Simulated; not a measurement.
According to DFT-r²SCAN with PAW potentials, MgS in the rock salt structure (Fm-3m) relaxes to a = 5.203 Å. Mg has 6 nearest neighbours from 2.60 Å (octahedral); S has 6 nearest neighbours from 2.60 Å (octahedral). Its formation energy from the elements is -1.68 eV/atom, with no fitted shifts.

The Kohn–Sham gap is 3.46 eV (indirect). The valence maximum lies at Γ and the conduction minimum at X (3 equivalent valleys). The electron mass is 0.30, 0.30, 0.52 mₑ (principal values).

An equation-of-state fit gives a bulk modulus of 79.8 GPa. The relaxed-ion elastic constants in GPa are C11 = 151, C12 = 44.1, C44 = 60.3. The elastic constants imply a Debye temperature near 588 K.

Measured, for comparison: a (Å) 5.188 [static lattice; 0 K; as given in Tamar Goldzak, Xiao Wang, Hong-Zhou Ye et al., The Journal of Chemical Physics (2022), arXiv:2208.04865] against 5.203; B₀ (GPa) 81.0 [static lattice; 0 K; as given in Tamar Goldzak, Xiao Wang, Hong-Zhou Ye et al., The Journal of Chemical Physics (2022), arXiv:2208.04865] against 79.8; ΔH_f (eV/atom) -1.79 [room temperature; 298 K; as given in Yubo Zhang, Daniil A. Kitchaev, Julia Yang et al., npj Computational Materials (2018), doi:10.1038/s41524-018-0065-z] against -1.68. The calculation is for a static lattice.

The cell was relaxed with r²SCAN under the symmetry of its start. The references are the lowest solids computed at this level, not always the standard phases.

Potentials: the later of the program's two PAW sets.
